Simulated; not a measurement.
# H₂O (singlet): inputs that go wrong at distance O1–H2 = 2.626 Å, part 2 of 2

Gaussian basis; the settings change from run to run. Earlier steps stand in the parts before.

**4. Try 3**

Input file in.yaml:

```yaml
crystal:
  periodic: [false, false, false]
  atoms:
    - {symbol: O, position_ang: [0.000000, -0.122039, 0.074000]}
    - {symbol: H, position_ang: [0.000000, 1.475483, -2.010178]}
    - {symbol: H, position_ang: [0.000000, 0.461689, 0.835550]}
basis:
  gaussian: {orbitals: def2-SVPD}
correlation: {method: fic_mrcisd_q, electrons: outside_noble_gas, active_space: {window: {electrons: 2, orbitals: 2}, states: [{multiplicity: 1, irrep: 12, weights: [1]}]}}
```

Started as:

```
$ dft run in.yaml --threads 1 --pin off --events-out ev --progress --plain --max-ram 2393MiB
```

The program printed:

```text
Functional definition: HF
  name "HF"
  cite "Fock, Z. Phys. 61, 126 (1930) doi:10.1007/BF01340294"
  parent pbe
  exchange = exact_x
  correlation = 0
the irreps are read with x along [0.000, 1.000, 0.000], y along [0.000, 0.000, 1.000] and z along [1.000, 0.000, 0.000] of the geometry given
599 factors; integrals over basis functions are off by at most 1.7e-7 eV
mean field evaluation 1: about -2051.6292 eV, gradient 4.7e1 eV
mean field evaluation 2: about -2051.6300 eV, gradient 4.7e1 eV
mean field evaluation 4: about -2058.2003 eV, gradient 6.7e0 eV
mean field evaluation 8: about -2058.7592 eV, gradient 7.6e-2 eV
mean field evaluation 16: about -2055.8187 eV, gradient 9.8e-2 eV
mean field evaluation 32: about -2055.9174 eV, gradient 4.7e0 eV
mean field evaluation 64: about -2055.8184 eV, gradient 4.2e-6 eV
mean field -2058.75861095 eV, -75.6579834756 hartree, gradient 7.7e-6 eV, S^2 0.000000; 6 other end points of the search recorded, 0 dependent functions left out; unrestricted orbitals would lower it
reference -2058.75861095 eV, -75.6579834756 hartree; 5, 5 occupied and 34, 34 virtual orbitals, 599 factors
Error: the irrep 12 is not accepted for these orbitals, which take A', A'', or 1 to 2
```

Run time: 0.3 s. Hardware: 1 thread of Intel Xeon Platinum 8488C, shared host.

What is wrong: The run stopped with an error. The symmetry label isn't in the molecule's group. To mend it, name an irrep that the log lists.

**5. Summary**

This closing draws on all 2 parts.

```
try                     level                ended                                                                          cause    time
  1  BCCD(T) on RHF/6-31++G**        not converged  not converged in 300 cycles: update norm 1.650e-6, energy change -1.889e-7 eV   2.8 s
  2    CASSCF(2,2)/cc-pVTZ-DK              refused                            an active space is asked on a functional's orbitals  0.03 s
  3   MRCISD+Q(2,2)/def2-SVPD  stopped by an error                               the symmetry label isn't in the molecule's group   0.3 s
```

1 not converged, 1 refused, 1 stopped by an error.
